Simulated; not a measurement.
We consider zinc-blende AlAs, described by r²SCAN-D4 (PAW).

Settings: plane-wave cutoff 560 eV, 10×10×10 k mesh, Fermi–Dirac smearing 0.01 eV, scalar-relativistic PAW data made under PBE.

Energies at three volumes about the minimum:

```csv
V (Å³/atom),E − E_lowest (meV/atom)
22.205,2.28
22.659,0.00
23.112,2.12
```

**Question.** Fit a parabola by hand: where is the minimum, what lattice constant follows, and what is the bulk modulus?

**Answer.** Slopes: (0.00 − 2.28)/(22.659 − 22.205) = -5.022 and (2.12 − 0.00)/(23.112 − 22.659) = 4.680 meV/Å³. Curvature E″ = 2 × (4.680 − (-5.022))/(23.112 − 22.205) = 21.394 meV/Å⁶. From the middle of the first interval, the slope vanishes at V0 = 22.4320 − (-5.022)/21.394 = 22.667 Å³/atom. B = V0 E″ = 22.667 × 21.394 meV/Å³ × 0.1602 GPa per meV/Å³ = 77.7 GPa. With 8 atoms in the cube, a = (8 × 22.667)^(1/3) = 5.660 Å. The full Birch–Murnaghan fit to all volumes gives V0 = 22.659 Å³/atom and B0 = 77.6 GPa.

Measured, for comparison: bulk modulus 75 GPa (0 K value with the zero-point phonon effect removed; as tabulated in Mejia-Rodriguez and Trickey (2018), arXiv:1807.09216); lattice constant a 5.649 Å (static lattice: zero-point anharmonic expansion removed; as tabulated in Mejia-Rodriguez and Trickey (2018), arXiv:1807.09216). Computed (rounded) less measured: bulk modulus +3 %.
